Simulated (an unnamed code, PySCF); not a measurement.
System: NH2, charge 0, doublet. NH2 (SMILES [NH2], doublet).
B3LYP-D3(BJ)/def2-TZVP minimum from the unnamed code:
```
N
H 1 1.0284
H 1 1.0284 2 103.25
```
Charge 0, spin multiplicity 2.

Quantity: enthalpy of formation at 298 K (by atomisation, with ideal-gas terms from PySCF's Hessian at B3LYP-D3(BJ)/def2-TZVP and the atoms' measured values of the G2/97 table; no spin-orbit terms), in kJ/mol. Radicals and triplets start from unrestricted determinants; spin-orbit coupling is neglected. CBS(X,Y): correlation extrapolated as X^-3, Hartree-Fock from the larger set (Q,5: extrapolated as (X+1)exp(-9√X)). A bracket is a step between two methods taken in the basis named. Functionals run without relativity, which enters their misses. Double hybrids freeze cores in their MP2 part. 'core' is core correlation in cc-pwCVTZ, 'X2C' scalar relativity in cc-pVTZ-DK, both at CCSD(T). Full CI freezes restricted core orbitals, also for open shells; the composite that ends in it estimates full CI at the basis-set limit. Where a partner has so few electrons that a lower coupled-cluster level is exact, that level stands in.

Measured: 45.1 kcal/mol, 188.7 kJ/mol (G2/97 table in ASE (Curtiss et al.)).

Problem. What does PBE/def2-TZVPD (unnamed code) give here, and how do the other levels compare?

Solution. PBE gives 163.4 kJ/mol, 25.3 kJ/mol below it. Errors of the others: r2SCAN/def2-TZVPD (unnamed code) -2.6; B3LYP/def2-TZVPD (unnamed code) -21.4; PBE0/def2-TZVPD (unnamed code) -1.6; wB97M-V/def2-TZVPD (unnamed code) -7.0; B2PLYP/def2-TZVPD (unnamed code) 1.8; CCSD(T)/CBS(cc-pVQZ,cc-pV5Z) + core + X2C (unnamed code) -2.2; CCSD(T)/CBS(cc-pVQZ,cc-pV5Z) + [CCSDT(Q) - CCSD(T)]/cc-pVQZ + [FCI - CCSDT(Q)]/cc-pVDZ + core + X2C (unnamed code) -3.1 kJ/mol. Nearer than PBE: r2SCAN/def2-TZVPD, B3LYP/def2-TZVPD, PBE0/def2-TZVPD, wB97M-V/def2-TZVPD, B2PLYP/def2-TZVPD, CCSD(T)/CBS(cc-pVQZ,cc-pV5Z) + core + X2C, CCSD(T)/CBS(cc-pVQZ,cc-pV5Z) + [CCSDT(Q) - CCSD(T)]/cc-pVQZ + [FCI - CCSDT(Q)]/cc-pVDZ + core + X2C.
